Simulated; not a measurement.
We consider rock-salt BaSe, described by LDA (PAW).

Settings: plane-wave cutoff 520 eV, 10×10×10 k mesh, Fermi–Dirac smearing 0.01 eV, scalar-relativistic PAW data made under PBE.

The volume scan:

| V (Å³/atom) | E − E_lowest (meV/atom) |
|---|---|
| 31.973 | 18.97 |
| 32.654 | 8.12 |
| 33.334 | 1.96 |
| 34.014 | 0.00 |
| 34.694 | 1.80 |
| 35.375 | 6.98 |
| 36.055 | 15.17 |

Q: Fit the third-order Birch–Murnaghan equation and give B0 and B′.

A: V0 = 34.016 Å³/atom, B0 = 44.2 GPa, B′ = 4.5 (fit to the energies at full precision).

Measured, for comparison: equilibrium volume per atom 35.85 Å³/atom (room temperature, no zero-point or thermal correction; as tabulated in Lucero et al. (2012), arXiv:1111.4515). Computed (rounded) less measured: equilibrium volume per atom -5.1 %.

Spin–orbit coupling is not included.
